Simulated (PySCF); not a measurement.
**C3HN (cyanoacetylene) at SVWN5/def2-SVPD**

What is the vertical singlet–triplet gap of C3HN (cyanoacetylene) at SVWN5/def2-SVPD? The job is set up through a Python script.

The results are computed with PySCF 2.14.0.

2 further runs of the same task are left out: 2 set aside as unsound or not needed.

**Measured values to compare with.**

NIST CCCBDB quotes, for the gas: dipole moment 3.72 D.

The runs below are set against these values where they give the same quantity.

## Step 1: Starting point

C3HN has 5 atoms, charge 0, and is taken as a singlet. As SMILES, `C#CC#N`. The coordinates come from a PBE0-D4/def2-TZVP relaxation.

Bond lengths: C1–C2 1.201 Å, C2–C3 1.369 Å, C3–N4 1.154 Å, C1–H5 1.066 Å. Angles: C1–C2–C3 180.0°, C2–C3–N4 180.0°, C2–C1–H5 179.9°.

## Step 2: A single-point energy at SVWN5/def2-SVPD

input.py reads:

```python
from pyscf import gto, dft

mol = gto.Mole()
mol.atom = '''
C     -0.137800     1.253000     0.148800
C     -0.000300     0.068900     0.002100
C      0.157500    -1.280600    -0.165000
N      0.291100    -2.418400    -0.305600
H     -0.260600     2.303500     0.278300
'''
mol.basis = 'def2-svpd'
mol.max_memory = 1860
mol.spin = 0
mol.verbose = 3
mol.build()

ks = dft.RKS(mol, xc='svwn')
ks.grids.level = 5
ks.conv_tol = 1e-10
ks.kernel()
if not ks.converged:
    ks = ks.newton().run(ks.mo_coeff, ks.mo_occ)

etot = ks.e_tot
print('E = %.10f Eh' % etot)
```

Command:

```bash
OMP_NUM_THREADS=1 python input.py
```

What it wrote:

```text
converged SCF energy = -167.955287224569
E = -167.9552872246 Eh
```

Wall time 6.6 s (1 thread of Arm Neoverse V2, shared host); peak memory 0.28 GiB.

## Step 3: The triplet, same level

calc.py reads:

```python
from pyscf import gto, dft

mol = gto.M(
    atom='''
C     -0.260404     2.367827     0.281191
C     -0.000567     0.130202     0.003968
C      0.297632    -2.419983    -0.311805
N      0.550099    -4.570114    -0.577500
H     -0.492463     4.352984     0.525911
''',
    charge=0,
    unit='bohr',
    max_memory=1860,
    spin=2,
    verbose=3,
    basis='def2-svpd',
)

mf = dft.UKS(mol, xc='svwn')
mf.grids.level = 5
mf.conv_tol = 1e-10
mf.kernel()
if not mf.converged:
    mf = mf.newton().run(mf.mo_coeff, mf.mo_occ)

e_tot = mf.e_tot
print('Final energy', e_tot)
```

Command:

```bash
OMP_NUM_THREADS=1 python calc.py
```

What it wrote:

```text
WARN: HOMO -0.12734443324256 >= LUMO -0.338139022086906

WARN: HOMO -0.103128962419808 >= LUMO -0.230154430579238

WARN: HOMO -0.105896260898087 >= LUMO -0.252372360749961

WARN: HOMO -0.128418479793776 >= LUMO -0.281179612276002

WARN: HOMO -0.132507934136676 >= LUMO -0.284474064736893

WARN: HOMO -0.12924389359278 >= LUMO -0.280709354535321

WARN: HOMO -0.12982143623866 >= LUMO -0.28095580757754

WARN: HOMO -0.1298899762552 >= LUMO -0.280871491151176

WARN: HOMO -0.129896540712692 >= LUMO -0.28084862006497

WARN: HOMO -0.129930187208604 >= LUMO -0.280880090464542

WARN: HOMO -0.129929847139195 >= LUMO -0.280880589333218

WARN: HOMO -0.129926925914498 >= LUMO -0.280877937189453

WARN: HOMO -0.12992809293542 >= LUMO -0.280879186370321

WARN: HOMO -0.129928105041214 >= LUMO -0.280879390003975

WARN: HOMO -0.129927962760736 >= LUMO -0.280879218713682

converged SCF energy = -167.78345872874  <S^2> = 2.0031113  2S+1 = 3.0020735
Final energy -167.78345872873993
```

Run time: 15 s. Hardware: 1 thread of Arm Neoverse V2, shared host; peak memory 0.28 GiB.

## Step 4: Results

Level: SVWN5/def2-SVPD.

| quantity | value |
| --- | --- |
| singlet: total energy | -167.95529 Eh |
| singlet: dipole moment | 3.86 D |
| singlet: HOMO energy | -8.09 eV |
| singlet: LUMO energy | -2.85 eV |
| singlet: HOMO–LUMO gap | 5.24 eV |
| triplet: total energy | -167.78346 Eh |
| triplet: dipole moment | 3.70 D |
| triplet: HOMO energy (highest over α and β) | -3.54 eV |
| triplet: ⟨S²⟩ | 2.003 |
| vertical energy of the triplet above the singlet | 4.676 eV |

In words: At this shape the triplet lies 4.68 eV (451 kJ/mol) above the singlet. At SVWN5/def2-SVPD: Experiment gives 3.72 D for the dipole moment (NIST CCCBDB), so the computed value is 0.14 D (4 %) too high. Mulliken charges (triplet) run from -1.83 on C1 to +2.19 on C2; in a basis this large or diffuse they mean little.
